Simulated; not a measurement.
# Data sheet: V (DFT)

V:
```xyz
1
Lattice="-1.4790 1.4790 1.4790 1.4790 -1.4790 1.4790 1.4790 1.4790 -1.4790" Properties=species:S:1:pos:R:3 pbc="T T T"
V      0.0000     0.0000     0.0000
```

Space group Im-3m (No. 229), bcc (W type); conventional cell a = b = c = 2.9580 Å, α = β = γ = 90.00°.

Method: PBEsol in a plane-wave PAW code. Structure relaxed to zero pressure with the same functional. Other levels are named where they apply.

### Cell and energy

Volume per atom: 12.94 Å³
Density: 6.54 g/cm³

### Electronic structure

- Electronic character: metallic (no gap)
- Density of states at the Fermi level: 1.7 states/eV per atom (mean over ±0.08 eV)

### Magnetism

- Magnetic order: non-magnetic (starting moments vanished)

### Mechanics

- Bulk modulus (Birch–Murnaghan fit) = 197 GPa
- Pressure derivative B′ = 3.8
- Elastic constants (relaxed ions, GPa) = C11 = 293, C12 = 149, C44 = 21.5
- Mechanical stability = stable (all eigenvalues of C positive)
- Hill bulk and shear moduli = 197 and 35.7 GPa
- Young's modulus = 101 GPa
- Poisson's ratio = 0.41
- Debye temperature from the elastic constants = 336 K

Measured values beside these (the calculation is for a static lattice, so differences also hold thermal and zero-point effects unless the basis says static lattice):

```tsv
quantity	measured	PBEsol	basis and source
a (Å)	3.021	2.958	static lattice; 0 K; static lattice: zero-point anharmonic expansion removed; as given in Daniel Mejia-Rodriguez, S. B. Trickey, Physical review. B. (2018), arXiv:1807.09216
B₀ (GPa)	161	197	static lattice; 0 K; corrected for temperature and zero-point phonon effects; as given in H. Levämäki, M. P. J. Punkkinen, K. Kokko et al., Physical Review B (2014), arXiv:1402.3671
C11 (GPa)	232	293	0 K or low temperature; 0 K; extrapolated to 0 K; zero-point effects included; as given in Rui Wang, Xiaoxiao Ma, Linfeng Zhang et al., Physical Review Materials (2022), arXiv:2209.12322
C12 (GPa)	119	149	0 K or low temperature; 0 K; extrapolated to 0 K; zero-point effects included; as given in Rui Wang, Xiaoxiao Ma, Linfeng Zhang et al., Physical Review Materials (2022), arXiv:2209.12322
C44 (GPa)	46.0	21.5	0 K or low temperature; 0 K; extrapolated to 0 K; zero-point effects included; as given in Rui Wang, Xiaoxiao Ma, Linfeng Zhang et al., Physical Review Materials (2022), arXiv:2209.12322
```

The cell was relaxed with PBEsol under the symmetry of its start. The workflow began spin-polarised and lost its moments. As this level gives no gap, shear constants depend on the k-mesh and smearing (Fermi–Dirac, 0.1 eV here). On the denser mesh and wider smearing of the elastic run this cell carries a stress of 0.4 GPa.

Potentials: the later of the program's two PAW sets.
